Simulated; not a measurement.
Property card for SrTiO$_{3}$

SrTiO3:
```yaml
crystal:
  lattice:
    - [3.89108, 0.00000, 0.00000]
    - [0.00000, 3.89108, 0.00000]
    - [0.00000, 0.00000, 3.89108]
  atoms:
    - { symbol: Sr, position: [0.00000, 0.00000, 0.00000] }
    - { symbol: Ti, position: [0.50000, 0.50000, 0.50000] }
    - { symbol: O, position: [0.00000, 0.50000, 0.50000] }
    - { symbol: O, position: [0.50000, 0.50000, 0.00000] }
    - { symbol: O, position: [0.50000, 0.00000, 0.50000] }
```

Space group Pm-3m (No. 221), cubic perovskite; conventional cell a = 3.891 Å, b = 3.891 Å, c = 3.891 Å, α = 90.00°, β = 90.00°, γ = 90.00°.

Method: PBEsol in a plane-wave PAW code. Structure relaxed to zero pressure with the same functional. Other levels are named where they apply.

Cell and energy:

```yaml
volume_per_atom: 11.78 Å³
density: 5.17 g/cm³
Formation energy from the elements (no fitted shifts): -3.21 eV/atom
```

Electronic structure:

```yaml
band_gap: 1.85 eV (indirect)
valence_band_maximum: at R
conduction_band_minimum: at Γ
smallest_direct_gap_on_the_standard_path: 2.19 eV
Electron effective mass, band 1 of 3 at the edge: 5.9 along [100], 0.83 along [110], 0.64 along [111] (mₑ)
Electron effective mass, band 2 of 3 at the edge: 0.37 along [100], 0.60 along [110], 0.50 along [111] (mₑ)
Electron effective mass, band 3 of 3 at the edge: 0.37 along [100], 0.37 along [110], 0.50 along [111] (mₑ)
Electron effective mass with spin–orbit coupling, band 1 of 2 at the edge: 1.0 along [100], 0.71 along [110], 0.59 along [111] (mₑ)
Electron effective mass with spin–orbit coupling, band 2 of 2 at the edge: 0.37 along [100], 0.44 along [110], 0.50 along [111] (mₑ)
HSE06 gap on the PBEsol cell: 3.35 eV
Gap with spin–orbit coupling: 1.84 eV
```

Mechanics:

```yaml
Bulk modulus (Birch–Murnaghan fit): 186 GPa
Pressure derivative B′: 4.4
Elastic constants (relaxed ions, GPa): C11 = 350, C12 = 104, C44 = 114
mechanical_stability: stable (all eigenvalues of C positive)
hill_bulk_and_shear_moduli: 186 and 118 GPa
Young's modulus: 292 GPa
Poisson's ratio: 0.24
debye_temperature_from_the_elastic_constants: 692 K
```

Dielectric response:

```yaml
Electronic dielectric constant ε∞ (DFPT): 6.31
Born charges (a third of the trace): Sr +2.56, Ti +7.30, O -3.29 e
```

Measured values beside these (the calculation is for a static lattice, so differences also hold thermal and zero-point effects unless the basis says static lattice):

| quantity | measured | PBEsol | basis and source |
|---|---|---|---|
| gap (eV) | 3.59 | 1.85 (1.84 with spin–orbit coupling); HSE06 3.35 | indirect; static lattice; as given in Anna Miglio, Véronique Brousseau-Couture, Emile Godbout et al., npj Computational Materials (2020), arXiv:2011.12765 |
| a (Å) | 3.890 | 3.891 | 0 K or low temperature; 0 K; cubic phase extrapolated to 0 K; as given in D. I. Bilc, R. Orlando, R. Shaltaf et al., Physical Review B (2008), arXiv:0805.0753 |
| ε∞ | 5.20 | 6.31 | temperature not stated; as given in Aleksandr Pishtshev, Physica B Condensed Matter (2010), arXiv:1006.0353 |
| C11 (GPa) | 318 | 350 | room temperature; 273 K; as given in Carl M Frostenson, Erik Jedvik Granhed, Vivekanand Shukla et al., Electronic Structure (2021), arXiv:2109.07393 |
| C12 (GPa) | 103 | 104 | room temperature; 273 K; as given in Carl M Frostenson, Erik Jedvik Granhed, Vivekanand Shukla et al., Electronic Structure (2021), arXiv:2109.07393 |
| C44 (GPa) | 124 | 114 | room temperature; 273 K; as given in Carl M Frostenson, Erik Jedvik Granhed, Vivekanand Shukla et al., Electronic Structure (2021), arXiv:2109.07393 |

The PBEsol relaxation kept the symmetry of its start. The run is not spin-polarised. The references are the lowest solids computed at this level, not always the standard phases (solids in place of the gases). Scalar-relativistic: spin–orbit coupling is off unless named, which matters more the heavier the elements.

Potentials: the later of the program's two PAW sets.
